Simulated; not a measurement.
How well does each level of theory give the work function of the (100) face of fcc Au?

Reference value: 5.22 ± 0.04 eV (measured, temperature not stated; as tabulated in Patra et al. (2017), arXiv:1702.08515).

```csv
level (code),value (eV),difference (eV)
LDA,5.47,+0.25
PBE,5.08,-0.14
PBEsol,5.20,-0.020
r²SCAN,5.09,-0.13
```

Any of these levels can be the nearest once the reference is moved by up to 0.10 eV (a margin picked here for doubts on the reference and the settings, and for temperature and zero-point motion) and values within 0.033 eV count as equal.

Density-functional levels without +SOC have no spin–orbit coupling. Computed faces are unreconstructed. Each level is taken at its own relaxed cell. The program's density-functional and Hartree–Fock values are scalar-relativistic unless marked +SOC, with PAW data made under PBE.

Differences are worked out from the printed values.

The program is a first-principles code.
